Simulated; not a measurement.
System: rock-salt BaO. Method: r²SCAN+rVV10 (PAW).

Run with plane-wave cutoff 560 eV, 10×10×10 k mesh, Fermi–Dirac smearing 0.01 eV, scalar-relativistic PAW data made under PBE.

Cell (relaxed at this level):

```xyz
2
Lattice="0.0000 2.7590 2.7590 2.7590 0.0000 2.7590 2.7590 2.7590 0.0000" Properties=species:S:1:pos:R:3 pbc="T T T"
Ba     0.0000     0.0000     0.0000
O      2.7590     2.7590     2.7590
```

**Question.** Estimate the bulk modulus, band gap, Γ–Γ gap and pressure derivative B′ of the bulk modulus that the calculation returns.

**Answer.** 
* **bulk modulus**: 79.1 GPa
* **band gap**: 2.27 eV
* **Γ–Γ gap**: 4.68 eV
* **pressure derivative B′ of the bulk modulus**: 4.6

Measured, for comparison: band gap 4.4 eV (temperature not stated, not corrected to a static lattice; as tabulated in Abedi et al. (2022), arXiv:2211.14644); bulk modulus 74.1 GPa (300 K, not corrected to a static lattice; as tabulated in Santana et al. (2016), arXiv:1608.06321). Computed (rounded) less measured: bulk modulus +7 %. A static lattice is as a rule a little smaller and stiffer than an uncorrected measurement, which narrows the difference in the bulk modulus and would widen misses of the other sign.

Spin–orbit coupling is not included.

Static lattice: no zero-point or thermal effects.

The result took roughly 110 core-seconds.
